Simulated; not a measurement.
# SiH₃ (doublet): one geometry, many settings at distance H1–H2 along a hydrogen transfer = 1.005 Å

Aim: run SiH₃ (doublet) at one geometry under a spread of methods and options, and see what each costs and gives.

The runs use an electronic-structure code, Gaussian basis; the settings change from run to run.

6 further runs of the same task are left out: 1 for a mislabelled method, 3 that didn't finish, 2 set aside as unsound or not needed.

**1. The system**

The geometry derives from fragments relaxed apart (PBE0/def2-TZVP) and kept rigid, so it is no stationary point. A hydrogen atom is moved between rigid fragments.

4 atoms, charge 0, spin multiplicity 2.

Atoms are counted from 1 here; the program's logs count them from 0.

Bond lengths: Si3–H4 1.532 Å.

**2. CASCI(13,8)/6-31G**

The input, in.yaml:

```yaml
crystal:
  periodic: [false, false, false]
  atoms:
    - {symbol: H, position_ang: [-2.656485, 0.047936, 0.000000]}
    - {symbol: H, position_ang: [-1.651485, 0.047936, 0.000000]}
    - {symbol: Si, position_ang: [0.135515, 0.047936, 0.000000]}
    - {symbol: H, position_ang: [0.531949, -1.431577, 0.000000]}
basis:
  gaussian: {orbitals: 6-31G}
magnetization: {spin_polarized: false, initial_magnetization: 1}
correlation: {active_space: {window: {electrons: 13, orbitals: 8}, fixed_orbitals: true}}
output: {forces: true}
```

Command:

```
> dft run in.yaml --threads 1 --pin off --events-out ev --progress --plain --max-ram 2393MiB
```

Standard output:

```text
Functional definition: HF
  name "HF"
  cite "Fock, Z. Phys. 61, 126 (1930) doi:10.1007/BF01340294"
  parent pbe
  exchange = exact_x
  correlation = 0
236 factors; integrals over basis functions are off by at most 6.7e-4 eV
mean field evaluation 1: about -7903.5934 eV, gradient 7.4e0 eV
mean field evaluation 2: about -7903.5933 eV, gradient 7.4e0 eV
mean field evaluation 4: about -7903.9977 eV, gradient 3.4e-1 eV
mean field evaluation 8: about -7903.9990 eV, gradient 1.1e-4 eV
mean field evaluation 16: about -7903.6724 eV, gradient 5.9e-5 eV
mean field evaluation 32: about -7903.6711 eV, gradient 3.7e-1 eV
mean field -7903.99903536 eV, -290.4666070266 hartree, gradient 9.4e-7 eV, S^2 0.750000; 6 other end points of the search recorded, 0 dependent functions left out
reference -7903.99903536 eV, -290.4666070266 hartree; 9, 8 occupied and 10, 11 virtual orbitals, 236 factors
state -7904.32710480 eV, -290.4786633562 hartree
the calculation of the forces begins
Total energy: -7904.32710480 eV, -290.4786633562 hartree
Atom 0 at    -2.656485     0.047936     0.000000 Å, force     3.664800    -0.267604    -0.000000 eV/Å
Atom 1 at    -1.651485     0.047936     0.000000 Å, force    -4.563752     0.224861    -0.000000 eV/Å
Atom 2 at     0.135515     0.047936     0.000000 Å, force     1.052674     0.340123     0.000000 eV/Å
Atom 3 at     0.531949    -1.431577     0.000000 Å, force    -0.153721    -0.297380    -0.000000 eV/Å
Dipole moment:    -0.161837    -0.072995     0.000000 e Å
```

Wall time 0.42 s (1 thread of Intel Xeon Platinum 8259CL at 2.50GHz, shared host).

From the report: 104 determinants; active occupations 2.00, 2.00, 2.00, 2.00, 2.00, 1.95, 1.00, 0.05.

**3. BCCD(T)/def2-SVP**

The input, in.yaml:

```yaml
crystal:
  periodic: [false, false, false]
  atoms:
    - {symbol: H, position_ang: [-2.656485, 0.047936, 0.000000]}
    - {symbol: H, position_ang: [-1.651485, 0.047936, 0.000000]}
    - {symbol: Si, position_ang: [0.135515, 0.047936, 0.000000]}
    - {symbol: H, position_ang: [0.531949, -1.431577, 0.000000]}
basis:
  gaussian: {orbitals: def2-SVP}
magnetization: {spin_polarized: true, initial_magnetization: 1}
hamiltonian: {xc: {name: PBE}}
correlation: {method: bccd_t, electrons: valence}
```

The command is unchanged.

Standard output, shortened:

```text
Functional definition: PBE
  name "PBE"
  cite "Perdew, Burke & Ernzerhof, Phys. Rev. Lett. 77, 3865 (1996) doi:10.1103/PhysRevLett.77.3865"
  parent pbe
[...]
324 factors; integrals over basis functions are off by at most 1.7e-3 eV
[...]
mean field -7915.25272719 eV, -290.8801725734 hartree, gradient 5.8e-6 eV, S^2 0.758710; 10 other end points of the search recorded, 0 dependent functions left out
5 core orbitals not correlated: weight in the atoms' cores, before any rotation towards them, 1.000 or more for the frozen orbitals, at most 0.000 for the correlated occupied ones
reference -7902.24618950 eV, -290.4021911294 hartree; 4, 3 occupied and 24, 25 virtual orbitals, 324 factors
second order -2.96050437 eV of doubles, -0.20699737 eV of singles
cycle   1  -3.67313357 eV  change   -5.1e-1 eV  update   6.5e-2
[...]
cycle  15  -3.93887100 eV  change    2.7e-6 eV  update   2.8e-6
perturbative correction -0.08742099 eV, -0.0032126622 hartree
Total energy: -7906.27248149 eV, -290.5501546309 hartree
```

It took 6 s on 1 thread of Intel Xeon Platinum 8259CL at 2.50GHz, shared host.

From the report: ⟨S²⟩ of the determinant 0.759 (pure doublet: 0.75); correlation -4.0263 eV; largest double amplitude 0.11.

**4. CCSDTQ on UHF/STO-3G**

in.yaml: that of step 3 with these lines changed.

```diff
@@ -8,5 +8,5 @@
 basis:
-  gaussian: {orbitals: def2-SVP}
+  gaussian: {orbitals: STO-3G, fitting: {mean_field: def2-universal-jkfit}}
 magnetization: {spin_polarized: true, initial_magnetization: 1}
-hamiltonian: {xc: {name: PBE}}
-correlation: {method: bccd_t, electrons: valence}
+correlation: {method: ccsdtq, electrons: outside_noble_gas}
+accuracy: high
```

Launched as before.

Standard output, shortened:

```text
Functional definition: HF
  name "HF"
  cite "Fock, Z. Phys. 61, 126 (1930) doi:10.1007/BF01340294"
  parent pbe
[...]
182 factors; integrals over basis functions are off by at most 7.5e-3 eV
[...]
mean field -7812.94066602 eV, -287.1202736747 hartree, gradient 7.7e-9 eV, S^2 0.798591; 13 other end points of the search recorded, 0 dependent functions left out
determinant -7812.94066602 eV, -287.1202736747 hartree, with singles and doubles -7814.64172451 eV, -287.1827864212 hartree
determinant -7812.94066373 eV, -287.1202735906 hartree, with singles and doubles -7814.64220265 eV, -287.1828039926 hartree
determinant -7812.73668063 eV, -287.1127773501 hartree, with singles and doubles -7814.58494838 eV, -287.1806999371 hartree
determinant -7812.67389028 eV, -287.1104698472 hartree, with singles and doubles -7814.61272248 eV, -287.1817206163 hartree
[...]
determinant -7812.94066602 eV, -287.1202736747 hartree, with singles and doubles -7814.64246306 eV, -287.1828135627 hartree
determinant -7812.94066373 eV, -287.1202735906 hartree, with singles and doubles -7814.64246425 eV, -287.1828136063 hartree
determinant -7812.73668063 eV, -287.1127773501 hartree, with singles and doubles -7814.59858591 eV, -287.1812011069 hartree
determinant -7812.67389028 eV, -287.1104698472 hartree, with no singles and doubles
5 core orbitals not correlated: weight in the atoms' cores, before any rotation towards them, 1.000 or more for the frozen orbitals, at most 0.000 for the correlated occupied ones
reference -7812.94066373 eV, -287.1202735906 hartree; 4, 3 occupied and 3, 4 virtual orbitals, 182 factors
second order -0.98338504 eV of doubles, -0.00000000 eV of singles
cycle   1  -1.36427550 eV  change   -3.8e-1 eV  update   6.4e-2
[...]
cycle  27  -1.71054855 eV  change   1.4e-10 eV  update  2.0e-10
Total energy: -7814.65121228 eV, -287.1831350904 hartree
```

Wall time 14 s (1 thread of Intel Xeon Platinum 8259CL at 2.50GHz, shared host).

From the report: ⟨S²⟩ of the determinant 0.797 (pure doublet: 0.75); correlation -1.7105 eV; T1 0.016; largest double amplitude 0.09.

**5. CASSCF(3,4)/cc-pVDZ**

The input, in.yaml:

```yaml
crystal:
  periodic: [false, false, false]
  atoms:
    - {symbol: H, position_ang: [-2.656485, 0.047936, 0.000000]}
    - {symbol: H, position_ang: [-1.651485, 0.047936, 0.000000]}
    - {symbol: Si, position_ang: [0.135515, 0.047936, 0.000000]}
    - {symbol: H, position_ang: [0.531949, -1.431577, 0.000000]}
basis:
  gaussian: {orbitals: cc-pVDZ}
magnetization: {spin_polarized: false, initial_magnetization: 1}
correlation: {active_space: {window: {electrons: 3, orbitals: 4}}}
accuracy: high
output: {forces: true}
```

The command is unchanged.

Standard output, shortened:

```text
Functional definition: HF
  name "HF"
  cite "Fock, Z. Phys. 61, 126 (1930) doi:10.1007/BF01340294"
  parent pbe
[...]
645 factors; integrals over basis functions are off by at most 3.2e-9 eV
[...]
mean field -7905.07183084 eV, -290.5060315333 hartree, gradient 1.8e-8 eV, S^2 0.750000; 5 other end points of the search recorded, 0 dependent functions left out
reference -7905.07183084 eV, -290.5060315333 hartree; 9, 8 occupied and 24, 25 virtual orbitals, 645 factors
state -7905.93908740 eV, -290.5379026240 hartree
[...]
Total energy: -7905.93908740 eV, -290.5379026240 hartree
Atom 0 at    -2.656485     0.047936     0.000000 Å, force     3.422265    -0.232554    -0.000000 eV/Å
Atom 1 at    -1.651485     0.047936     0.000000 Å, force    -4.713506     0.103265     0.000000 eV/Å
Atom 2 at     0.135515     0.047936     0.000000 Å, force     1.603891     0.134802     0.000000 eV/Å
Atom 3 at     0.531949    -1.431577     0.000000 Å, force    -0.312650    -0.005514    -0.000000 eV/Å
Dipole moment:    -0.236333    -0.046025     0.000000 e Å
```

Run time: 2.4 s. Hardware: 1 thread of Intel Xeon Platinum 8259CL at 2.50GHz, shared host.

From the report: 24 determinants; active occupations 1.94, 1.00, 0.05, 0.01.

**6. CCSDT(Q)/B on UHF/STO-3G**

The input, in.yaml:

```yaml
crystal:
  periodic: [false, false, false]
  atoms:
    - {symbol: H, position_ang: [-2.656485, 0.047936, 0.000000]}
    - {symbol: H, position_ang: [-1.651485, 0.047936, 0.000000]}
    - {symbol: Si, position_ang: [0.135515, 0.047936, 0.000000]}
    - {symbol: H, position_ang: [0.531949, -1.431577, 0.000000]}
basis:
  gaussian: {orbitals: STO-3G}
magnetization: {spin_polarized: true, initial_magnetization: 1}
correlation: {method: ccsdt_q_b, electrons: all}
scf: {omitted_lower_state_checks: [cluster_reference]}
output: {forces: true}
```

Same command.

Standard output, shortened:

```text
Functional definition: HF
  name "HF"
  cite "Fock, Z. Phys. 61, 126 (1930) doi:10.1007/BF01340294"
  parent pbe
[...]
177 factors; integrals over basis functions are off by at most 6.2e-8 eV
[...]
mean field -7812.93320056 eV, -287.1199993242 hartree, gradient 2.5e-9 eV, S^2 0.798850; 9 other end points of the search recorded, 0 dependent functions left out
reference -7812.93320056 eV, -287.1199993242 hartree; 9, 8 occupied and 3, 4 virtual orbitals, 177 factors
second order -1.05369985 eV of doubles, -0.00000000 eV of singles
cycle   1  -1.42999773 eV  change   -3.8e-1 eV  update   6.4e-2
[...]
cycle  15  -1.77683508 eV  change    4.1e-9 eV  update   1.6e-9
perturbative correction -0.00055855 eV, -0.0000205264 hartree
[...]
WARN: the results are in doubt because the forces break the atoms' symmetry
Total energy: -7814.71059420 eV, -287.1853173356 hartree
Atom 0 at    -2.656485     0.047936     0.000000 Å, force     2.759128    -0.061049    -0.002938 eV/Å
Atom 1 at    -1.651485     0.047936     0.000000 Å, force    -3.729111    -0.232806     0.004590 eV/Å
Atom 2 at     0.135515     0.047936     0.000000 Å, force     1.507078    -0.231241    -0.001652 eV/Å
Atom 3 at     0.531949    -1.431577     0.000000 Å, force    -0.537095     0.525096    -0.000000 eV/Å
Dipole moment:     0.206685     0.008598    -0.000217 e Å
In doubt: the forces break the atoms' symmetry
Checks for a lower state left out: cluster_reference
```

It took 38 s on 1 thread of Intel Xeon Platinum 8259CL at 2.50GHz, shared host; peak memory 0.47 GiB.

From the report: ⟨S²⟩ of the determinant 0.799 (pure doublet: 0.75); correlation -1.7774 eV; T1 0.013; largest double amplitude 0.09. Mind the lines of doubt at the end of the log.

**7. The runs in one table**

 † marks a result that the program doubts.

| level | correlated | functions | energy (eV) | time |
| --- | --- | --- | --- | --- |
| CASCI(13,8)/6-31G |  | 19 | -7904.3271 | 0.42 s |
| BCCD(T)/def2-SVP (on PBE orbitals) | valence | 33 | -7906.2725 | 6 s |
| CCSDTQ on UHF/STO-3G | outside noble gas | 12 | -7814.6512 | 14 s |
| CASSCF(3,4)/cc-pVDZ |  | 33 | -7905.9391 | 2.4 s |
| CCSDT(Q)/B on UHF/STO-3G † | all | 12 | -7814.7106 | 38 s |

**8. Results**

| quantity | value |
| --- | --- |
| runs | 5 |
| quickest | CASCI(13,8)/6-31G, 0.42 s |
| slowest | CCSDT(Q)/B on UHF/STO-3G †, 38 s |

Total energies in different bases, with other cores or another treatment of relativity can't be set against each other. CCSDT(Q)/B on UHF/STO-3G † took 90 times as long as CASCI(13,8)/6-31G; the jobs differ in more than the method.
